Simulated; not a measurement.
# NH₄+ with CH₃NO: structure and interaction energy, part 3 of 4

Gaussian basis.

### Step 15. CCSD(T)/def2-TZVPPD

The inputs:

ab/in.yaml

```yaml
crystal:
  periodic: [false, false, false]
  atoms:
    - {symbol: N, position_ang: [0.141815, 0.042466, -2.253622]}
    - {symbol: H, position_ang: [-0.001684, 0.989757, -2.599229]}
    - {symbol: H, position_ang: [1.071131, -0.270496, -2.527075]}
    - {symbol: H, position_ang: [-0.548942, -0.568975, -2.686319]}
    - {symbol: H, position_ang: [0.011349, 0.013198, -1.152392]}
    - {symbol: N, position_ang: [-0.415267, -0.077845, 2.473636]}
    - {symbol: C, position_ang: [0.187828, 0.008708, 1.305252]}
    - {symbol: O, position_ang: [-0.412293, -0.056473, 0.227909]}
    - {symbol: H, position_ang: [-1.415836, -0.203580, 2.519366]}
    - {symbol: H, position_ang: [0.105852, -0.021041, 3.332822]}
    - {symbol: H, position_ang: [1.275946, 0.144281, 1.359750]}
basis:
  gaussian: {orbitals: "def2-TZVPPD.json"}
total_charge: 1
correlation: {method: ccsd_t}
```

a/in.yaml

```yaml
crystal:
  periodic: [false, false, false]
  atoms:
    - {symbol: N, position_ang: [0.141815, 0.042466, -2.253622]}
    - {symbol: H, position_ang: [-0.001684, 0.989757, -2.599229]}
    - {symbol: H, position_ang: [1.071131, -0.270496, -2.527075]}
    - {symbol: H, position_ang: [-0.548942, -0.568975, -2.686319]}
    - {symbol: H, position_ang: [0.011349, 0.013198, -1.152392]}
basis:
  gaussian:
    orbitals: "def2-TZVPPD.json"
    ghost_atoms:
      - {symbol: N, position_ang: [-0.415267, -0.077845, 2.473636]}
      - {symbol: C, position_ang: [0.187828, 0.008708, 1.305252]}
      - {symbol: O, position_ang: [-0.412293, -0.056473, 0.227909]}
      - {symbol: H, position_ang: [-1.415836, -0.203580, 2.519366]}
      - {symbol: H, position_ang: [0.105852, -0.021041, 3.332822]}
      - {symbol: H, position_ang: [1.275946, 0.144281, 1.359750]}
total_charge: 1
correlation: {method: ccsd_t}
```

b/in.yaml

```yaml
crystal:
  periodic: [false, false, false]
  atoms:
    - {symbol: N, position_ang: [-0.415267, -0.077845, 2.473636]}
    - {symbol: C, position_ang: [0.187828, 0.008708, 1.305252]}
    - {symbol: O, position_ang: [-0.412293, -0.056473, 0.227909]}
    - {symbol: H, position_ang: [-1.415836, -0.203580, 2.519366]}
    - {symbol: H, position_ang: [0.105852, -0.021041, 3.332822]}
    - {symbol: H, position_ang: [1.275946, 0.144281, 1.359750]}
basis:
  gaussian:
    orbitals: "def2-TZVPPD.json"
    ghost_atoms:
      - {symbol: N, position_ang: [0.141815, 0.042466, -2.253622]}
      - {symbol: H, position_ang: [-0.001684, 0.989757, -2.599229]}
      - {symbol: H, position_ang: [1.071131, -0.270496, -2.527075]}
      - {symbol: H, position_ang: [-0.548942, -0.568975, -2.686319]}
      - {symbol: H, position_ang: [0.011349, 0.013198, -1.152392]}
correlation: {method: ccsd_t}
```

One command serves all of them, each in its own folder.

Run with:

```
> dft run in.yaml --threads 4 --pin off --events-out ev --progress --plain --max-ram 9574MiB
```

Log of ab, cut to the lines that bear on the results:

```text
Functional definition: HF
  name "HF"
  cite "Fock, Z. Phys. 61, 126 (1930) doi:10.1007/BF01340294"
  parent pbe
[...]
1572 factors; integrals over basis functions are off by at most 1.1e-3 eV
[...]
mean field -6139.44305458 eV, -225.6203707918 hartree, gradient 1.5e-6 eV, S^2 0.000000; 0 other end points of the search recorded, 0 dependent functions left out
4 core orbitals not correlated: weight in the atoms' cores, before any rotation towards them, 1.000 or more for the frozen orbitals, at most 0.000 for the correlated occupied ones
reference -6139.44305458 eV, -225.6203707918 hartree; 13, 13 occupied and 253, 253 virtual orbitals, 1572 factors
second order -22.84328065 eV of doubles, -0.00000000 eV of singles
cycle   1  -22.87805845 eV  change   -3.5e-2 eV  update   1.0e-1
[...]
cycle   9  -23.52041306 eV  change    2.5e-7 eV  update   2.2e-5
perturbative correction -0.91516367 eV, -0.0336316446 hartree
Total energy: -6163.87863131 eV, -226.5183616738 hartree
```

Output in a, cut to the lines that bear on the results:

```text
[... 4 set-up lines as earlier in the session ...]
[...]
1580 factors; integrals over basis functions are off by at most 1.1e-3 eV
[...]
mean field -1539.05794361 eV, -56.5593362167 hartree, gradient 2.4e-6 eV, S^2 0.000000; 0 other end points of the search recorded, 0 dependent functions left out
1 core orbitals not correlated: weight in the atoms' cores, before any rotation towards them, 1.000 or more for the frozen orbitals, at most 0.000 for the correlated occupied ones
reference -1539.05794361 eV, -56.5593362167 hartree; 4, 4 occupied and 265, 265 virtual orbitals, 1580 factors
second order -6.27714293 eV of doubles, -0.00000000 eV of singles
cycle   1  -6.53939680 eV  change   -2.6e-1 eV  update   3.7e-2
[...]
cycle   8  -6.69535809 eV  change   -3.4e-6 eV  update   1.8e-6
perturbative correction -0.18462952 eV, -0.0067850098 hartree
Total energy: -1545.93793122 eV, -56.8121710980 hartree
```

Output in b, cut to the lines that bear on the results:

```text
[... 4 set-up lines as earlier in the session ...]
[...]
1576 factors; integrals over basis functions are off by at most 1.1e-3 eV
[...]
mean field -4598.93883949 eV, -169.0078850787 hartree, gradient 1.4e-6 eV, S^2 0.000000; 0 other end points of the search recorded, 0 dependent functions left out
3 core orbitals not correlated: weight in the atoms' cores, before any rotation towards them, 1.000 or more for the frozen orbitals, at most 0.000 for the correlated occupied ones
reference -4598.93883949 eV, -169.0078850787 hartree; 9, 9 occupied and 258, 258 virtual orbitals, 1576 factors
second order -16.52915769 eV of doubles, -0.00000000 eV of singles
cycle   1  -16.27580073 eV  change    2.5e-1 eV  update   1.0e-1
[...]
cycle  12  -16.79579236 eV  change   -5.0e-6 eV  update   2.9e-6
perturbative correction -0.72177461 eV, -0.0265247278 hartree
Total energy: -4616.45640647 eV, -169.6516437913 hartree
```

They took 3 min (ab), 33 s (a), 96 s (b) on 4 threads of Arm Neoverse V1, shared host; peak memory 7.3 GiB.

E(ab) − E(a) − E(b) = -1484 meV.

### Step 16. MP2/def2-QZVPPD

ab/in.yaml, as its differences from that of step 15:

```diff
@@ -15,4 +15,4 @@
 basis:
-  gaussian: {orbitals: "def2-TZVPPD.json"}
+  gaussian: {orbitals: "def2-QZVPPD.json"}
 total_charge: 1
-correlation: {method: ccsd_t}
+correlation: {method: mp2}
```

a/in.yaml, as its differences from that of step 15:

```diff
@@ -10,3 +10,3 @@
   gaussian:
-    orbitals: "def2-TZVPPD.json"
+    orbitals: "def2-QZVPPD.json"
     ghost_atoms:
@@ -19,2 +19,2 @@
 total_charge: 1
-correlation: {method: ccsd_t}
+correlation: {method: mp2}
```

b/in.yaml, as its differences from that of step 15:

```diff
@@ -11,3 +11,3 @@
   gaussian:
-    orbitals: "def2-TZVPPD.json"
+    orbitals: "def2-QZVPPD.json"
     ghost_atoms:
@@ -18,2 +18,2 @@
       - {symbol: H, position_ang: [0.011349, 0.013198, -1.152392]}
-correlation: {method: ccsd_t}
+correlation: {method: mp2}
```

The same command starts each run, in its folder.

Run with:

```
> dft run in.yaml --threads 4 --pin off --events-out ev --progress --plain --max-ram 9574MiB
```

Output in ab, cut to the lines that bear on the results:

```text
[... 4 set-up lines as earlier in the session ...]
[...]
2824 factors; integrals over basis functions are off by at most 1.4e-3 eV
[...]
mean field -6139.70660476 eV, -225.6300560825 hartree, gradient 1.0e-6 eV, S^2 0.000000; 0 other end points of the search recorded, 0 dependent functions left out
4 core orbitals not correlated: weight in the atoms' cores, before any rotation towards them, 1.000 or more for the frozen orbitals, at most 0.000 for the correlated occupied ones
reference -6139.70660476 eV, -225.6300560825 hartree; 13, 13 occupied and 469, 469 virtual orbitals, 2824 factors
second order -24.39166006 eV of doubles, -0.00000000 eV of singles
Total energy: -6164.09826483 eV, -226.5264330565 hartree
```

Output in a, cut to the lines that bear on the results:

```text
[... 4 set-up lines as earlier in the session ...]
[...]
2824 factors; integrals over basis functions are off by at most 1.3e-3 eV
[...]
mean field -1539.12753697 eV, -56.5618937254 hartree, gradient 2.3e-6 eV, S^2 0.000000; 0 other end points of the search recorded, 0 dependent functions left out
1 core orbitals not correlated: weight in the atoms' cores, before any rotation towards them, 1.000 or more for the frozen orbitals, at most 0.000 for the correlated occupied ones
reference -1539.12753697 eV, -56.5618937254 hartree; 4, 4 occupied and 481, 481 virtual orbitals, 2824 factors
second order -6.67484917 eV of doubles, -0.00000000 eV of singles
Total energy: -1545.80238614 eV, -56.8071899082 hartree
```

Output in b, cut to the lines that bear on the results:

```text
[... 4 set-up lines as earlier in the session ...]
[...]
2824 factors; integrals over basis functions are off by at most 1.4e-3 eV
[...]
mean field -4599.13085301 eV, -169.0149414451 hartree, gradient 3.0e-6 eV, S^2 0.000000; 0 other end points of the search recorded, 0 dependent functions left out
3 core orbitals not correlated: weight in the atoms' cores, before any rotation towards them, 1.000 or more for the frozen orbitals, at most 0.000 for the correlated occupied ones
reference -4599.13085301 eV, -169.0149414451 hartree; 9, 9 occupied and 474, 474 virtual orbitals, 2824 factors
second order -17.65905714 eV of doubles, -0.00000000 eV of singles
Total energy: -4616.78991014 eV, -169.6638998251 hartree
```

They took 22 s (ab), 15 s (a), 20 s (b) on 4 threads of Arm Neoverse V1, shared host; peak memory 2.9 GiB.

E(ab) − E(a) − E(b) = -1506 meV.

### Step 17. Hartree-Fock/STO-3G

ab/in.yaml, as its differences from that of step 16:

```diff
@@ -15,4 +15,4 @@
 basis:
-  gaussian: {orbitals: "def2-QZVPPD.json"}
+  gaussian: {orbitals: STO-3G}
 total_charge: 1
-correlation: {method: mp2}
+hamiltonian: {xc: hf}
```

a/in.yaml, as its differences from that of step 16:

```diff
@@ -10,3 +10,3 @@
   gaussian:
-    orbitals: "def2-QZVPPD.json"
+    orbitals: STO-3G
     ghost_atoms:
@@ -19,2 +19,2 @@
 total_charge: 1
-correlation: {method: mp2}
+hamiltonian: {xc: hf}
```

b/in.yaml, as its differences from that of step 16:

```diff
@@ -11,3 +11,3 @@
   gaussian:
-    orbitals: "def2-QZVPPD.json"
+    orbitals: STO-3G
     ghost_atoms:
@@ -18,2 +18,2 @@
       - {symbol: H, position_ang: [0.011349, 0.013198, -1.152392]}
-correlation: {method: mp2}
+hamiltonian: {xc: hf}
```

The same command starts each run, in its folder.

Run with:

```
> dft run in.yaml --threads 4 --pin off --events-out ev --progress --plain --max-ram 9574MiB
```

Log of ab, cut to the lines that bear on the results:

```text
[... 4 set-up lines as earlier in the session ...]
[...]
373 factors; integrals over basis functions are off by at most 3.9e-5 eV
[...]
mean field -6057.76250933 eV, -222.6186661191 hartree, gradient 1.1e-5 eV, S^2 0.000000; 0 other end points of the search recorded, 0 dependent functions left out
reference -6057.76250933 eV, -222.6186661191 hartree; 17, 17 occupied and 10, 10 virtual orbitals, 373 factors
Total energy: -6057.76250933 eV, -222.6186661191 hartree
```

a printed, cut to the lines that bear on the results:

```text
[... 4 set-up lines as earlier in the session ...]
[...]
300 factors; integrals over basis functions are off by at most 2.5e-3 eV
[...]
mean field -1520.11228403 eV, -55.8630960689 hartree, gradient 1.4e-5 eV, S^2 0.000000; 0 other end points of the search recorded, 0 dependent functions left out
reference -1520.11228403 eV, -55.8630960689 hartree; 5, 5 occupied and 22, 22 virtual orbitals, 300 factors
Total energy: -1520.11228403 eV, -55.8630960689 hartree
```

Log of b, cut to the lines that bear on the results:

```text
[... 4 set-up lines as earlier in the session ...]
[...]
345 factors; integrals over basis functions are off by at most 2.2e-3 eV
[...]
mean field -4535.97402067 eV, -166.6939706658 hartree, gradient 9.4e-6 eV, S^2 0.000000; 0 other end points of the search recorded, 0 dependent functions left out
reference -4535.97402067 eV, -166.6939706658 hartree; 12, 12 occupied and 15, 15 virtual orbitals, 345 factors
Total energy: -4535.97402067 eV, -166.6939706658 hartree
```

Times: 0.1 s (ab), 0.1 s (a), 0.1 s (b) on 4 threads of Arm Neoverse V1, shared host.

Interaction energy, ab − a − b: -1676 meV.

### Step 18. PBE-D4/STO-3G

The same edit goes into each in.yaml of step 17 (ab, a, b):

```diff
-hamiltonian: {xc: hf}
+hamiltonian: {xc: pbe, dispersion: d4}
```

The same command starts each run, in its folder.

Run with:

```
> dft run in.yaml --threads 4 --pin off --events-out ev --progress --plain --max-ram 9574MiB
```

Output in ab, cut to the lines that bear on the results:

```text
[... 4 set-up lines as earlier in the session ...]
[...]
373 factors; integrals over basis functions are off by at most 3.9e-5 eV
[...]
mean field -6084.99388669 eV, -223.6194007789 hartree, gradient 2.4e-5 eV, S^2 0.000000; 0 other end points of the search recorded, 0 dependent functions left out
reference -6084.99391545 eV, -223.6194018358 hartree; 17, 17 occupied and 10, 10 virtual orbitals, 373 factors
Total energy: -6085.09573309 eV, -223.6231435651 hartree
```

Log of a, cut to the lines that bear on the results:

```text
[... 4 set-up lines as earlier in the session ...]
[...]
300 factors; integrals over basis functions are off by at most 2.5e-3 eV
[...]
mean field -1527.19068588 eV, -56.1232225392 hartree, gradient 2.6e-5 eV, S^2 0.000000; 0 other end points of the search recorded, 0 dependent functions left out
reference -1527.19070311 eV, -56.1232231722 hartree; 5, 5 occupied and 22, 22 virtual orbitals, 300 factors
Total energy: -1527.20140899 eV, -56.1236166063 hartree
```

Log of b, cut to the lines that bear on the results:

```text
[... 4 set-up lines as earlier in the session ...]
[...]
345 factors; integrals over basis functions are off by at most 2.2e-3 eV
[...]
mean field -4555.68710471 eV, -167.4184131426 hartree, gradient 1.6e-5 eV, S^2 0.000000; 0 other end points of the search recorded, 0 dependent functions left out
reference -4555.68712547 eV, -167.4184139052 hartree; 12, 12 occupied and 15, 15 virtual orbitals, 345 factors
Total energy: -4555.74719744 eV, -167.4206215095 hartree
```

Times: 0.3 s (ab), 0.3 s (a), 0.3 s (b) on 4 threads of Arm Neoverse V1, shared host.

Interaction energy, ab − a − b: -2147 meV.

### Step 19. B3LYP-D4/6-31G

ab/in.yaml, as its differences from that of step 18:

```diff
@@ -15,4 +15,4 @@
 basis:
-  gaussian: {orbitals: STO-3G}
+  gaussian: {orbitals: 6-31G}
 total_charge: 1
-hamiltonian: {xc: pbe, dispersion: d4}
+hamiltonian: {xc: {name: B3LYP}, dispersion: d4}
```

a/in.yaml, as its differences from that of step 18:

```diff
@@ -10,3 +10,3 @@
   gaussian:
-    orbitals: STO-3G
+    orbitals: 6-31G
     ghost_atoms:
@@ -19,2 +19,2 @@
 total_charge: 1
-hamiltonian: {xc: pbe, dispersion: d4}
+hamiltonian: {xc: {name: B3LYP}, dispersion: d4}
```

b/in.yaml, as its differences from that of step 18:

```diff
@@ -11,3 +11,3 @@
   gaussian:
-    orbitals: STO-3G
+    orbitals: 6-31G
     ghost_atoms:
@@ -18,2 +18,2 @@
       - {symbol: H, position_ang: [0.011349, 0.013198, -1.152392]}
-hamiltonian: {xc: pbe, dispersion: d4}
+hamiltonian: {xc: {name: B3LYP}, dispersion: d4}
```

The same command starts each run, in its folder.

Run with:

```
> dft run in.yaml --threads 4 --pin off --events-out ev --progress --plain --max-ram 9574MiB
```

Output in ab, cut to the lines that bear on the results:

```text
[... 6 set-up lines as earlier in the session ...]
[...]
690 factors; integrals over basis functions are off by at most 2.6e-4 eV
[...]
mean field -6170.99484645 eV, -226.7798777565 hartree, gradient 1.2e-5 eV, S^2 0.000000; 0 other end points of the search recorded, 0 dependent functions left out
reference -6170.99504361 eV, -226.7798850019 hartree; 17, 17 occupied and 33, 33 virtual orbitals, 690 factors
Total energy: -6171.15511846 eV, -226.7857676441 hartree
```

a printed, cut to the lines that bear on the results:

```text
[... 6 set-up lines as earlier in the session ...]
[...]
578 factors; integrals over basis functions are off by at most 1.3e-3 eV
[...]
mean field -1547.82882594 eV, -56.8816601971 hartree, gradient 2.2e-5 eV, S^2 0.000000; 0 other end points of the search recorded, 0 dependent functions left out
reference -1547.82894025 eV, -56.8816643980 hartree; 5, 5 occupied and 45, 45 virtual orbitals, 578 factors
Total energy: -1547.84593097 eV, -56.8822887957 hartree
```

Log of b, cut to the lines that bear on the results:

```text
[... 6 set-up lines as earlier in the session ...]
[...]
642 factors; integrals over basis functions are off by at most 6.6e-4 eV
[...]
mean field -4621.52161410 eV, -169.8377867384 hartree, gradient 1.7e-5 eV, S^2 0.000000; 0 other end points of the search recorded, 0 dependent functions left out
reference -4621.52179237 eV, -169.8377932897 hartree; 12, 12 occupied and 38, 38 virtual orbitals, 642 factors
Total energy: -4621.61837479 eV, -169.8413426279 hartree
```

Times: 0.55 s (ab), 0.4 s (a), 0.5 s (b) on 4 threads of Arm Neoverse V1, shared host.

Interaction energy, ab − a − b: -1691 meV.

### Step 20. SPW92/def2-SVP

ab/in.yaml, as its differences from that of step 19:

```diff
@@ -15,4 +15,4 @@
 basis:
-  gaussian: {orbitals: 6-31G}
+  gaussian: {orbitals: def2-SVP}
 total_charge: 1
-hamiltonian: {xc: {name: B3LYP}, dispersion: d4}
+hamiltonian: {xc: lda}
```

a/in.yaml, as its differences from that of step 19:

```diff
@@ -10,3 +10,3 @@
   gaussian:
-    orbitals: 6-31G
+    orbitals: def2-SVP
     ghost_atoms:
@@ -19,2 +19,2 @@
 total_charge: 1
-hamiltonian: {xc: {name: B3LYP}, dispersion: d4}
+hamiltonian: {xc: lda}
```

b/in.yaml, as its differences from that of step 19:

```diff
@@ -11,3 +11,3 @@
   gaussian:
-    orbitals: 6-31G
+    orbitals: def2-SVP
     ghost_atoms:
@@ -18,2 +18,2 @@
       - {symbol: H, position_ang: [0.011349, 0.013198, -1.152392]}
-hamiltonian: {xc: {name: B3LYP}, dispersion: d4}
+hamiltonian: {xc: lda}
```

The same command starts each run, in its folder.

Run with:

```
> dft run in.yaml --threads 4 --pin off --events-out ev --progress --plain --max-ram 9574MiB
```

ab printed, cut to the lines that bear on the results:

```text
Functional definition: SPW92
  name "SPW92"
  cite "Dirac, Proc. Camb. Phil. Soc. 26, 376 (1930) doi:10.1017/S0305004100016108"
  cite "Slater, Phys. Rev. 81, 385 (1951) doi:10.1103/PhysRev.81.385"
  cite "Perdew & Wang, Phys. Rev. B 45, 13244 (1992) doi:10.1103/PhysRevB.45.13244"
[...]
1051 factors; their error is unknown
[...]
mean field -6118.45595268 eV, -224.8491090227 hartree, gradient 3.7e-5 eV, S^2 0.000000; 0 other end points of the search recorded, 0 dependent functions left out
reference -6118.45598259 eV, -224.8491101218 hartree; 17, 17 occupied and 74, 74 virtual orbitals, 1051 factors
Total energy: -6118.45598259 eV, -224.8491101218 hartree
```

Output in a, cut to the lines that bear on the results:

```text
[... 5 set-up lines as earlier in the session ...]
[...]
840 factors; their error is unknown
[...]
mean field -1533.64064144 eV, -56.3602540339 hartree, gradient 1.1e-5 eV, S^2 0.000000; 0 other end points of the search recorded, 0 dependent functions left out
reference -1533.64066053 eV, -56.3602547356 hartree; 5, 5 occupied and 86, 86 virtual orbitals, 840 factors
Total energy: -1533.64066053 eV, -56.3602547356 hartree
```

b printed, cut to the lines that bear on the results:

```text
[... 5 set-up lines as earlier in the session ...]
[...]
917 factors; their error is unknown
[...]
mean field -4582.95994766 eV, -168.4206716347 hartree, gradient 7.6e-5 eV, S^2 0.000000; 0 other end points of the search recorded, 0 dependent functions left out
reference -4582.95997767 eV, -168.4206727374 hartree; 12, 12 occupied and 79, 79 virtual orbitals, 917 factors
Total energy: -4582.95997767 eV, -168.4206727374 hartree
```

Wall times: 0.4 s (ab), 0.35 s (a), 0.35 s (b) on 4 threads of Arm Neoverse V1, shared host.

E(ab) − E(a) − E(b) = -1855 meV.

### Step 21. PBE-D4/def2-SVP

Each input of step 20 (ab, a, b) changes in the same lines:

```diff
-hamiltonian: {xc: lda}
+hamiltonian: {xc: pbe, dispersion: d4}
```

One command serves all of them, each in its own folder.

Run with:

```
> dft run in.yaml --threads 4 --pin off --events-out ev --progress --plain --max-ram 9574MiB
```

Output in ab, cut to the lines that bear on the results:

```text
[... 4 set-up lines as earlier in the session ...]
[...]
1051 factors; their error is unknown
[...]
mean field -6161.02212802 eV, -226.4133871139 hartree, gradient 4.7e-5 eV, S^2 0.000000; 0 other end points of the search recorded, 0 dependent functions left out
reference -6161.02215997 eV, -226.4133882880 hartree; 17, 17 occupied and 74, 74 virtual orbitals, 1051 factors
Total energy: -6161.12397761 eV, -226.4171300174 hartree
```

Log of a, cut to the lines that bear on the results:

```text
[... 4 set-up lines as earlier in the session ...]
[...]
840 factors; their error is unknown
[...]
mean field -1544.93824426 eV, -56.7754332799 hartree, gradient 2.0e-5 eV, S^2 0.000000; 0 other end points of the search recorded, 0 dependent functions left out
reference -1544.93826469 eV, -56.7754340306 hartree; 5, 5 occupied and 86, 86 virtual orbitals, 840 factors
Total energy: -1544.94897058 eV, -56.7758274646 hartree
```

b printed, cut to the lines that bear on the results:

```text
[... 4 set-up lines as earlier in the session ...]
[...]
917 factors; their error is unknown
[...]
mean field -4614.46817061 eV, -169.5785774710 hartree, gradient 7.9e-5 eV, S^2 0.000000; 0 other end points of the search recorded, 0 dependent functions left out
reference -4614.46820258 eV, -169.5785786461 hartree; 12, 12 occupied and 79, 79 virtual orbitals, 917 factors
Total energy: -4614.52827456 eV, -169.5807862504 hartree
```

Times: 0.65 s (ab), 0.45 s (a), 0.6 s (b) on 4 threads of Arm Neoverse V1, shared host.

Interaction energy, ab − a − b: -1647 meV.

(Part 3 of 4 ends here.)
